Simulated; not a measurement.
**C2H4OS: one molecule under many settings**

Aim: run C2H4OS under a spread of inputs, and see what each costs and gives.

Program: an electronic-structure code, Gaussian basis. Level of theory: the settings change from run to run. These are calculated values, not measurements.

### 1 The relaxed structure

An earlier PBE0-D4 in a triple-zeta def2 set relaxation fixed the geometry.

SMILES `O=CCS`, 8 atoms, charge 0, spin multiplicity 1.

Atoms are counted from 1 here; the program's logs count them from 0.

Bond lengths: O1–C2 1.198 Å, C2–C3 1.501 Å, C2–H5 1.110 Å, C3–S4 1.800 Å, C3–H6 1.096 Å, C3–H7 1.096 Å, S4–H8 1.347 Å. Angles: O1–C2–C3 125.6°, O1–C2–H5 120.8°, C3–C2–H5 113.6°, C2–C3–S4 114.6°, C2–C3–H6 106.9°, C2–C3–H7 107.1°, S4–C3–H6 110.8°, S4–C3–H7 110.7°, H6–C3–H7 106.2°, C3–S4–H8 93.7°.

### 2 rPW86-PBE/x2c-TZVPPall

Set apart from the defaults: a grid of angular degree 47, a point charge of -1.00 e beside it, D3(BJ) dispersion.

in.yaml reads:

```yaml
crystal:
  periodic: [false, false, false]
  atoms:
    - {symbol: O, position_ang: [-1.432153, 0.260819, -0.927338]}
    - {symbol: C, position_ang: [-0.380359, 0.698219, -0.556700]}
    - {symbol: C, position_ang: [0.603332, -0.018304, 0.322521]}
    - {symbol: S, position_ang: [0.087270, -1.662722, 0.840955]}
    - {symbol: H, position_ang: [-0.049533, 1.713521, -0.858012]}
    - {symbol: H, position_ang: [1.550270, -0.062603, -0.227777]}
    - {symbol: H, position_ang: [0.785601, 0.623025, 1.192152]}
    - {symbol: H, position_ang: [-1.072228, -1.609056, 0.158298]}
basis:
  gaussian: {orbitals: x2c-TZVPPall, final_grid: {core_spheres: 20, valence_spheres: 16, degree: 47}, point_charges: [{charge: -1.00, position_ang: [4.326, 0.052, -0.870]}]}
hamiltonian: {xc: {name: rPW86-PBE}, dispersion: d3bj}
output: {forces: true}
```

On the command line:

```sh
$ dft run in.yaml --threads 2 --pin off --events-out ev --progress --plain --max-ram 4352MiB
```

The program printed, shortened:

```text
Functional definition: rPW86-PBE
  name "rPW86-PBE"
  cite "Murray, Lee & Langreth, J. Chem. Theory Comput. 5, 2754 (2009) doi:10.1021/ct900365q"
  cite "Perdew, Burke & Ernzerhof, Phys. Rev. Lett. 77, 3865 (1996) doi:10.1103/PhysRevLett.77.3865"
  parent pbe
[...]
1039 factors; their error is unknown
[...]
mean field -15074.30697446 eV, -553.9705635790 hartree, gradient 2.7e-5 eV, S^2 0.000000; 0 other end points of the search recorded, 0 dependent functions left out
[...]
reference -15074.30706611 eV, -553.9705669471 hartree; 20, 20 occupied and 171, 171 virtual orbitals, 1039 factors
Total energy: -15074.46806882 eV, -553.9764836877 hartree
Relativity: scalar
Atom 0 at    -1.432153     0.260819    -0.927338 Å, force    -1.556249    -0.493846    -0.623729 eV/Å
Atom 1 at    -0.380359     0.698219    -0.556700 Å, force     1.271276     0.409218     0.538471 eV/Å
Atom 2 at     0.603332    -0.018304     0.322521 Å, force     0.143931     0.360163    -0.213836 eV/Å
Atom 3 at     0.087270    -1.662722     0.840955 Å, force     0.051700    -0.510315     0.307898 eV/Å
Atom 4 at    -0.049533     1.713521    -0.858012 Å, force     0.104149     0.120683    -0.026759 eV/Å
Atom 5 at     1.550270    -0.062603    -0.227777 Å, force     0.418309    -0.001340    -0.023070 eV/Å
Atom 6 at     0.785601     0.623025     1.192152 Å, force     0.104764     0.058842     0.058778 eV/Å
Atom 7 at    -1.072228    -1.609056     0.158298 Å, force    -0.225162     0.009385    -0.089060 eV/Å
Dipole moment:     0.671789     0.429993    -0.028336 e Å
```

Run time: 2.4 s. Hardware: 2 threads of Intel Xeon 6975P-C, shared host.

Largest force 1.748 eV/Å, dipole 3.83 D.

### 3 B3LYP5/def2-TZVP

This run has density fitting with def2-universal-jkfit, relativity set to scalar, the search for lower states set to off.

Edit in.yaml of step 2 so:

```diff
@@ -12,4 +12,5 @@
 basis:
-  gaussian: {orbitals: x2c-TZVPPall, final_grid: {core_spheres: 20, valence_spheres: 16, degree: 47}, point_charges: [{charge: -1.00, position_ang: [4.326, 0.052, -0.870]}]}
-hamiltonian: {xc: {name: rPW86-PBE}, dispersion: d3bj}
+  gaussian: {orbitals: def2-TZVP, fitting: {mean_field: def2-universal-jkfit}}
+hamiltonian: {xc: {name: B3LYP5}, pseudopotentials: {relativity: scalar}}
+scf: {lower_state_search: off}
 output: {forces: true}
```

Launched as before.

The program printed, shortened:

```text
Functional definition: B3LYP5
  name "B3LYP5"
  cite "Stephens, Devlin, Chabalowski & Frisch, J. Phys. Chem. 98, 11623 (1994) doi:10.1021/j100096a001"
  cite "Becke, Phys. Rev. A 38, 3098 (1988) doi:10.1103/PhysRevA.38.3098"
  cite "Lee, Yang & Parr, Phys. Rev. B 37, 785 (1988) doi:10.1103/PhysRevB.37.785"
  cite "Vosko, Wilk & Nusair, Can. J. Phys. 58, 1200 (1980) doi:10.1139/p80-159"
[...]
427 factors; integrals over basis functions are off by at most 8.8e-1 eV
[...]
mean field -15048.06980354 eV, -553.0063653319 hartree, gradient 3.3e-6 eV, S^2 0.000000; 0 other end points of the search recorded, 0 dependent functions left out
[...]
reference -15048.07003345 eV, -553.0063737809 hartree; 20, 20 occupied and 134, 134 virtual orbitals, 427 factors
Total energy: -15048.07003345 eV, -553.0063737809 hartree
Relativity: scalar
Atom 0 at    -1.432153     0.260819    -0.927338 Å, force    -0.290839    -0.063541    -0.128488 eV/Å
Atom 1 at    -0.380359     0.698219    -0.556700 Å, force     0.151083     0.243827    -0.032166 eV/Å
Atom 2 at     0.603332    -0.018304     0.322521 Å, force     0.217849     0.187250     0.025184 eV/Å
Atom 3 at     0.087270    -1.662722     0.840955 Å, force    -0.076098    -0.308489     0.105802 eV/Å
Atom 4 at    -0.049533     1.713521    -0.858012 Å, force    -0.006938    -0.005566    -0.002696 eV/Å
Atom 5 at     1.550270    -0.062603    -0.227777 Å, force    -0.010336     0.005513     0.021631 eV/Å
Atom 6 at     0.785601     0.623025     1.192152 Å, force     0.007773    -0.012213    -0.017338 eV/Å
Atom 7 at    -1.072228    -1.609056     0.158298 Å, force     0.007506    -0.046782     0.028071 eV/Å
Dipole moment:     0.391108     0.391384     0.023313 e Å
Checks for a lower state left out: stability, starts, cluster_reference, orbital_swaps, neighbouring_geometries, increment
```

Wall time 0.9 s (2 threads of Intel Xeon 6975P-C, shared host).

Largest force 0.335 eV/Å, dipole 2.66 D.

### 4 wPBEh/aug-cc-pVTZ

Options: unrestricted orbitals.

Edit in.yaml of step 3 so:

```diff
@@ -12,5 +12,5 @@
 basis:
-  gaussian: {orbitals: def2-TZVP, fitting: {mean_field: def2-universal-jkfit}}
-hamiltonian: {xc: {name: B3LYP5}, pseudopotentials: {relativity: scalar}}
-scf: {lower_state_search: off}
+  gaussian: {orbitals: aug-cc-pVTZ}
+magnetization: {spin_polarized: true, initial_magnetization: 0}
+hamiltonian: {xc: {name: wPBEh}}
 output: {forces: true}
```

Same command.

The program printed, shortened:

```text
Functional definition: wPBEh
  name "wPBEh"
  cite "Heyd, Scuseria & Ernzerhof, J. Chem. Phys. 118, 8207 (2003) doi:10.1063/1.1564060"
  cite "Krukau, Vydrov, Izmaylov & Scuseria, J. Chem. Phys. 125, 224106 (2006) doi:10.1063/1.2404663"
  cite "Heyd & Scuseria, J. Chem. Phys. 120, 7274 (2004) doi:10.1063/1.1668634"
  cite "Ernzerhof & Perdew, J. Chem. Phys. 109, 3313 (1998) doi:10.1063/1.476928"
  cite "Perdew, Burke & Ernzerhof, Phys. Rev. Lett. 77, 3865 (1996) doi:10.1103/PhysRevLett.77.3865"
  parent pbe
[...]
1229 factors; their error is unknown
124 factors; integrals over basis functions are off by at most 1.6e-6 eV
[...]
mean field -15015.52766477 eV, -551.8104637901 hartree, gradient 2.6e-5 eV, S^2 0.000000; 0 other end points of the search recorded, 0 dependent functions left out
[...]
reference -15015.52772273 eV, -551.8104659201 hartree; 20, 20 occupied and 260, 260 virtual orbitals, 1229 factors
Total energy: -15015.52772273 eV, -551.8104659201 hartree
Atom 0 at    -1.432153     0.260819    -0.927338 Å, force    -0.068280    -0.029368    -0.021943 eV/Å
Atom 1 at    -0.380359     0.698219    -0.556700 Å, force     0.083966     0.068483     0.013551 eV/Å
Atom 2 at     0.603332    -0.018304     0.322521 Å, force     0.070944     0.144458    -0.032794 eV/Å
Atom 3 at     0.087270    -1.662722     0.840955 Å, force     0.019287    -0.112654     0.063267 eV/Å
Atom 4 at    -0.049533     1.713521    -0.858012 Å, force    -0.011348    -0.037964     0.010177 eV/Å
Atom 5 at     1.550270    -0.062603    -0.227777 Å, force    -0.031892     0.000913     0.027404 eV/Å
Atom 6 at     0.785601     0.623025     1.192152 Å, force    -0.002967    -0.026223    -0.031364 eV/Å
Atom 7 at    -1.072228    -1.609056     0.158298 Å, force    -0.059710    -0.007646    -0.028297 eV/Å
Dipole moment:     0.401847     0.403959     0.023197 e Å
```

Run time: 9 s. Hardware: 2 threads of Intel Xeon 6975P-C, shared host; peak memory 0.99 GiB.

Largest force 0.164 eV/Å, dipole 2.74 D, ⟨S²⟩ 0.000.

### 5 BHLYP/6-31G*

Options: charge +1, multiplicity 2, restricted open-shell orbitals.

Edit in.yaml of step 4 so:

```diff
@@ -12,5 +12,5 @@
 basis:
-  gaussian: {orbitals: aug-cc-pVTZ}
-magnetization: {spin_polarized: true, initial_magnetization: 0}
-hamiltonian: {xc: {name: wPBEh}}
-output: {forces: true}
+  gaussian: {orbitals: "6-31G*"}
+total_charge: 1
+magnetization: {spin_polarized: false, initial_magnetization: 1}
+hamiltonian: {xc: {name: BHLYP}}
```

The command is unchanged.

The program printed:

```text
Functional definition: BHLYP
  name "BHLYP"
  cite "Becke, J. Chem. Phys. 98, 1372 (1993) doi:10.1063/1.464304"
  cite "Becke, Phys. Rev. A 38, 3098 (1988) doi:10.1103/PhysRevA.38.3098"
  cite "Lee, Yang & Parr, Phys. Rev. B 37, 785 (1988) doi:10.1103/PhysRevB.37.785"
  parameter a = 0.5
  exchange = (1 - a)*b88_x + a*exact_x
  correlation = lyp_c
714 factors; integrals over basis functions are off by at most 7.2e-4 eV
mean field evaluation 1: about -15000.8853 eV, gradient 6.1e1 eV
mean field evaluation 2: about -15000.9322 eV, gradient 6.1e1 eV
mean field evaluation 4: about -15006.8911 eV, gradient 2.7e1 eV
mean field evaluation 8: about -15008.5858 eV, gradient 7.6e-1 eV
mean field evaluation 16: about -15008.5906 eV, gradient 2.6e-3 eV
mean field evaluation 32: about -15007.4692 eV, gradient 1.4e0 eV
mean field -15008.59055112 eV, -551.5555295654 hartree, gradient 2.0e-5 eV, S^2 0.750000; 1 other end points of the search recorded, 0 dependent functions left out
reference -15008.59067169 eV, -551.5555339965 hartree; 20, 19 occupied and 52, 53 virtual orbitals, 714 factors
Total energy: -15008.59067169 eV, -551.5555339965 hartree
```

Wall time 1.6 s (2 threads of Intel Xeon 6975P-C, shared host).

### 6 SPW92/aug-cc-pVDZ

Options: a grid of angular degree 47.

Edit in.yaml of step 5 so:

```diff
@@ -12,5 +12,3 @@
 basis:
-  gaussian: {orbitals: "6-31G*"}
-total_charge: 1
-magnetization: {spin_polarized: false, initial_magnetization: 1}
-hamiltonian: {xc: {name: BHLYP}}
+  gaussian: {orbitals: aug-cc-pVDZ, final_grid: {core_spheres: 20, valence_spheres: 16, degree: 47}}
+hamiltonian: {xc: {name: SPW92}}
```

The command is unchanged.

The program printed:

```text
Functional definition: SPW92
  name "SPW92"
  cite "Dirac, Proc. Camb. Phil. Soc. 26, 376 (1930) doi:10.1017/S0305004100016108"
  cite "Slater, Phys. Rev. 81, 385 (1951) doi:10.1103/PhysRev.81.385"
  cite "Perdew & Wang, Phys. Rev. B 45, 13244 (1992) doi:10.1103/PhysRevB.45.13244"
  exchange = slater_x
  correlation = pw_c
1225 factors; their error is unknown
mean field evaluation 1: about -14940.3569 eV, gradient 6.3e1 eV
mean field evaluation 2: about -14913.3529 eV, gradient 1.2e2 eV
mean field evaluation 4: about -14949.0946 eV, gradient 1.8e1 eV
mean field evaluation 8: about -14949.7271 eV, gradient 1.0e-1 eV
mean field evaluation 16: about -14949.6993 eV, gradient 4.1e-4 eV
mean field -14949.69927990 eV, -549.3913152664 hartree, gradient 5.3e-5 eV, S^2 0.000000; 0 other end points of the search recorded, 0 dependent functions left out
reference -14949.69935302 eV, -549.3913179532 hartree; 20, 20 occupied and 112, 112 virtual orbitals, 1225 factors
Total energy: -14949.69935302 eV, -549.3913179532 hartree
```

Run time: 1.1 s. Hardware: 2 threads of Intel Xeon 6975P-C, shared host.

### 7 B97/cc-pVDZ

This run has atoms shaken by 0.03 Å.

in.yaml reads:

```yaml
crystal:
  periodic: [false, false, false]
  atoms:
    - {symbol: O, position_ang: [-1.468551, 0.260900, -0.948420]}
    - {symbol: C, position_ang: [-0.371775, 0.749238, -0.571483]}
    - {symbol: C, position_ang: [0.621315, -0.026758, 0.348955]}
    - {symbol: S, position_ang: [0.108881, -1.716183, 0.829940]}
    - {symbol: H, position_ang: [-0.041135, 1.745126, -0.865765]}
    - {symbol: H, position_ang: [1.560567, -0.007565, -0.211319]}
    - {symbol: H, position_ang: [0.804323, 0.611546, 1.190296]}
    - {symbol: H, position_ang: [-1.096333, -1.610585, 0.144224]}
basis:
  gaussian: {orbitals: cc-pVDZ}
hamiltonian: {xc: {name: B97}}
```

The command is unchanged.

The program printed, shortened:

```text
Functional definition: B97
  name "B97"
  cite "Becke, J. Chem. Phys. 107, 8554 (1997) doi:10.1063/1.475007"
[...]
      + integral(e_c_pw_opposite_spin*poly(b97_u_opposite, cos0, cos1, cos2))
757 factors; integrals over basis functions are off by at most 1.2e-3 eV
[...]
mean field -15018.41541490 eV, -551.9165866501 hartree, gradient 3.9e-5 eV, S^2 0.000000; 0 other end points of the search recorded, 0 dependent functions left out
reference -15018.41543213 eV, -551.9165872830 hartree; 20, 20 occupied and 60, 60 virtual orbitals, 757 factors
Total energy: -15018.41543213 eV, -551.9165872830 hartree
```

Run time: 1.6 s. Hardware: 2 threads of Intel Xeon 6975P-C, shared host.

### 8 PBE0-DH/def2-SVP

in.yaml reads:

```yaml
crystal:
  periodic: [false, false, false]
  atoms:
    - {symbol: O, position_ang: [-1.432153, 0.260819, -0.927338]}
    - {symbol: C, position_ang: [-0.380359, 0.698219, -0.556700]}
    - {symbol: C, position_ang: [0.603332, -0.018304, 0.322521]}
    - {symbol: S, position_ang: [0.087270, -1.662722, 0.840955]}
    - {symbol: H, position_ang: [-0.049533, 1.713521, -0.858012]}
    - {symbol: H, position_ang: [1.550270, -0.062603, -0.227777]}
    - {symbol: H, position_ang: [0.785601, 0.623025, 1.192152]}
    - {symbol: H, position_ang: [-1.072228, -1.609056, 0.158298]}
basis:
  gaussian: {orbitals: def2-SVP}
hamiltonian: {xc: {name: PBE0-DH}}
output: {forces: true}
```

The command is unchanged.

The program printed, shortened:

```text
Functional definition: PBE0-DH
  name "PBE0-DH"
  cite "Brémond & Adamo, J. Chem. Phys. 135, 024106 (2011) doi:10.1063/1.3604569"
  cite "Perdew, Burke & Ernzerhof, Phys. Rev. Lett. 77, 3865 (1996) doi:10.1103/PhysRevLett.77.3865"
[...]
790 factors; integrals over basis functions are off by at most 1.1e-3 eV
[...]
mean field -15002.47277857 eV, -551.3307055711 hartree, gradient 9.1e-6 eV, S^2 0.000000; 0 other end points of the search recorded, 0 dependent functions left out
8 core orbitals not correlated: weight in the atoms' cores, before any rotation towards them, 1.000 or more for the frozen orbitals, at most 0.000 for the correlated occupied ones
reference -15002.47279154 eV, -551.3307060479 hartree; 12, 12 occupied and 60, 60 virtual orbitals, 790 factors
second order -19.84394137 eV of doubles, -0.00000000 eV of singles
[...]
Total energy: -15004.95328421 eV, -551.4218624723 hartree
Atom 0 at    -1.432153     0.260819    -0.927338 Å, force     0.090441     0.002098     0.049213 eV/Å
Atom 1 at    -0.380359     0.698219    -0.556700 Å, force    -0.141441    -0.108950    -0.021819 eV/Å
Atom 2 at     0.603332    -0.018304     0.322521 Å, force    -0.098656    -0.059478    -0.031588 eV/Å
Atom 3 at     0.087270    -1.662722     0.840955 Å, force    -0.039730    -0.050368     0.003806 eV/Å
Atom 4 at    -0.049533     1.713521    -0.858012 Å, force     0.038393     0.120570    -0.037830 eV/Å
Atom 5 at     1.550270    -0.062603    -0.227777 Å, force     0.125210     0.009131    -0.063975 eV/Å
Atom 6 at     0.785601     0.623025     1.192152 Å, force     0.032924     0.091285     0.104469 eV/Å
Atom 7 at    -1.072228    -1.609056     0.158298 Å, force    -0.007141    -0.004288    -0.002276 eV/Å
Dipole moment:     0.351350     0.415219    -0.011135 e Å
```

It took 2 s on 2 threads of Intel Xeon 6975P-C, shared host.

Largest force 0.180 eV/Å, dipole 2.61 D.

### 9 r2SCANh/aug-pcseg-2

This run has coordinates scaled by 1.05, a point charge of 0.50 e beside it.

in.yaml reads:

```yaml
crystal:
  periodic: [false, false, false]
  atoms:
    - {symbol: O, position_ang: [-1.503760, 0.273860, -0.973705]}
    - {symbol: C, position_ang: [-0.399377, 0.733130, -0.584535]}
    - {symbol: C, position_ang: [0.633498, -0.019219, 0.338647]}
    - {symbol: S, position_ang: [0.091633, -1.745858, 0.883003]}
    - {symbol: H, position_ang: [-0.052010, 1.799197, -0.900913]}
    - {symbol: H, position_ang: [1.627783, -0.065733, -0.239166]}
    - {symbol: H, position_ang: [0.824881, 0.654177, 1.251759]}
    - {symbol: H, position_ang: [-1.125840, -1.689509, 0.166213]}
basis:
  gaussian: {orbitals: aug-pcseg-2, point_charges: [{charge: 0.50, position_ang: [5.188, -0.124, 0.417]}]}
hamiltonian: {xc: {name: r2SCANh}}
output: {forces: true}
```

Launched as before.

The program printed, shortened:

```text
Functional definition: r2SCANh
  name "r2SCANh"
  cite "Bursch, Neugebauer, Ehlert & Grimme, J. Chem. Phys. 156, 134105 (2022) doi:10.1063/5.0086040"
  cite "Furness, Kaplan, Ning, Perdew & Sun, J. Phys. Chem. Lett. 11, 8208 (2020) doi:10.1021/acs.jpclett.0c02405"
  cite "Furness, Kaplan, Ning, Perdew & Sun, J. Phys. Chem. Lett. 11, 9248 (2020) doi:10.1021/acs.jpclett.0c03077"
  parent r2scan
[...]
1173 factors; their error is unknown
[...]
mean field -15019.34287218 eV, -551.9506700765 hartree, gradient 7.6e-6 eV, S^2 0.000000; 0 other end points of the search recorded, 0 dependent functions left out
[...]
reference -15019.34289482 eV, -551.9506709085 hartree; 20, 20 occupied and 260, 260 virtual orbitals, 1173 factors
Total energy: -15019.34289482 eV, -551.9506709085 hartree
Atom 0 at    -1.503760     0.273860    -0.973705 Å, force     4.264095     1.603951     1.585039 eV/Å
Atom 1 at    -0.399377     0.733130    -0.584535 Å, force    -2.428721    -1.028104    -0.872287 eV/Å
Atom 2 at     0.633498    -0.019219     0.338647 Å, force     0.024728     0.464412    -0.136774 eV/Å
Atom 3 at     0.091633    -1.745858     0.883003 Å, force    -0.820392     1.446868    -1.185922 eV/Å
Atom 4 at    -0.052010     1.799197    -0.900913 Å, force    -0.529582    -1.522430     0.440989 eV/Å
Atom 5 at     1.627783    -0.065733    -0.239166 Å, force    -1.471692     0.007618     0.737105 eV/Å
Atom 6 at     0.824881     0.654177     1.251759 Å, force    -0.368238    -0.997164    -1.276392 eV/Å
Atom 7 at    -1.125840    -1.689509     0.166213 Å, force     1.302487     0.048354     0.700089 eV/Å
Dipole moment:     0.286914     0.393386     0.025376 e Å
```

Run time: 6.5 s. Hardware: 2 threads of Intel Xeon 6975P-C, shared host; peak memory 0.81 GiB.

Largest force 4.824 eV/Å, dipole 2.34 D.

### 10 rPW86-PBE/def2-TZVP

Options: density fitting with def2-universal-jkfit, high accuracy, the search for lower states set to full.

in.yaml reads:

```yaml
crystal:
  periodic: [false, false, false]
  atoms:
    - {symbol: O, position_ang: [-1.432153, 0.260819, -0.927338]}
    - {symbol: C, position_ang: [-0.380359, 0.698219, -0.556700]}
    - {symbol: C, position_ang: [0.603332, -0.018304, 0.322521]}
    - {symbol: S, position_ang: [0.087270, -1.662722, 0.840955]}
    - {symbol: H, position_ang: [-0.049533, 1.713521, -0.858012]}
    - {symbol: H, position_ang: [1.550270, -0.062603, -0.227777]}
    - {symbol: H, position_ang: [0.785601, 0.623025, 1.192152]}
    - {symbol: H, position_ang: [-1.072228, -1.609056, 0.158298]}
basis:
  gaussian: {orbitals: def2-TZVP, fitting: {mean_field: def2-universal-jkfit}}
hamiltonian: {xc: {name: rPW86-PBE}}
accuracy: high
scf: {lower_state_search: full}
output: {forces: true}
```

Launched as before.

The program printed, shortened:

```text
Functional definition: rPW86-PBE
  name "rPW86-PBE"
  cite "Murray, Lee & Langreth, J. Chem. Theory Comput. 5, 2754 (2009) doi:10.1021/ct900365q"
  cite "Perdew, Burke & Ernzerhof, Phys. Rev. Lett. 77, 3865 (1996) doi:10.1103/PhysRevLett.77.3865"
  parent pbe
[...]
427 factors; integrals over basis functions are off by at most 8.8e-1 eV
[...]
mean field -15041.53166965 eV, -552.7660933434 hartree, gradient 5.6e-8 eV, S^2 0.000000; 0 other end points of the search recorded, 0 dependent functions left out
[...]
reference -15041.53168133 eV, -552.7660937723 hartree; 20, 20 occupied and 134, 134 virtual orbitals, 427 factors
Total energy: -15041.53168133 eV, -552.7660937723 hartree
Atom 0 at    -1.432153     0.260819    -0.927338 Å, force    -1.160814    -0.434773    -0.430433 eV/Å
Atom 1 at    -0.380359     0.698219    -0.556700 Å, force     0.788262     0.503444     0.194228 eV/Å
Atom 2 at     0.603332    -0.018304     0.322521 Å, force     0.183477     0.152241     0.025755 eV/Å
Atom 3 at     0.087270    -1.662722     0.840955 Å, force     0.135479    -0.519048     0.328033 eV/Å
Atom 4 at    -0.049533     1.713521    -0.858012 Å, force     0.083089     0.182069    -0.042786 eV/Å
Atom 5 at     1.550270    -0.062603    -0.227777 Å, force     0.143598     0.012080    -0.054065 eV/Å
Atom 6 at     0.785601     0.623025     1.192152 Å, force     0.052073     0.092143     0.110836 eV/Å
Atom 7 at    -1.072228    -1.609056     0.158298 Å, force    -0.225163     0.011843    -0.131568 eV/Å
Dipole moment:     0.371987     0.383815     0.016449 e Å
```

It took 5.5 s on 2 threads of Intel Xeon 6975P-C, shared host.

Largest force 1.312 eV/Å, dipole 2.57 D.

### 11 All runs side by side

| level | charge | multiplicity | geometry | functions | energy (eV) | time |
| --- | --- | --- | --- | --- | --- | --- |
| rPW86-PBE/x2c-TZVPPall | 0 | 1 | relaxed, point charge | 191 | -15074.468 | 2.4 s |
| B3LYP5/def2-TZVP | 0 | 1 | relaxed | 154 | -15048.070 | 0.9 s |
| wPBEh/aug-cc-pVTZ | 0 | 1 | relaxed | 280 | -15015.528 | 9 s |
| BHLYP/6-31G* | 1 | 2 | relaxed | 72 | -15008.591 | 1.6 s |
| SPW92/aug-cc-pVDZ | 0 | 1 | relaxed | 132 | -14949.699 | 1.1 s |
| B97/cc-pVDZ | 0 | 1 | shaken | 80 | -15018.415 | 1.6 s |
| PBE0-DH/def2-SVP | 0 | 1 | relaxed | 80 | -15004.953 | 2 s |
| r2SCANh/aug-pcseg-2 | 0 | 1 | scaled, point charge | 280 | -15019.343 | 6.5 s |
| rPW86-PBE/def2-TZVP | 0 | 1 | relaxed | 154 | -15041.532 | 5.5 s |

### 12 Outcome

| quantity | value |
| --- | --- |
| runs | 9 |
| quickest | B3LYP5/def2-TZVP, 0.9 s |
| slowest | wPBEh/aug-cc-pVTZ, 9 s |
| spread of total energies, same state and geometry | 98.4 eV |
| dipole, same state and geometry | 2.57 to 2.74 D |

Run time spans a factor of 10, from B3LYP5/def2-TZVP to wPBEh/aug-cc-pVTZ. The jobs differ in tasks and options as well as level. Total energies at one charge and spin differ by 98 eV between levels, so only differences within one level mean anything. Some of these runs are scalar-relativistic and others not, which shifts the totals of all-electron atoms past neon by eV; core potentials, where a basis has them, take the core out of the total altogether. At the PBE0-D4/def2-TZVP geometry and in the same state, runs without warnings or point charges leave forces up to 1.31 eV/Å (rPW86-PBE/def2-TZVP). At that geometry and state the dipole changes by 7 % between the lowest and highest value.
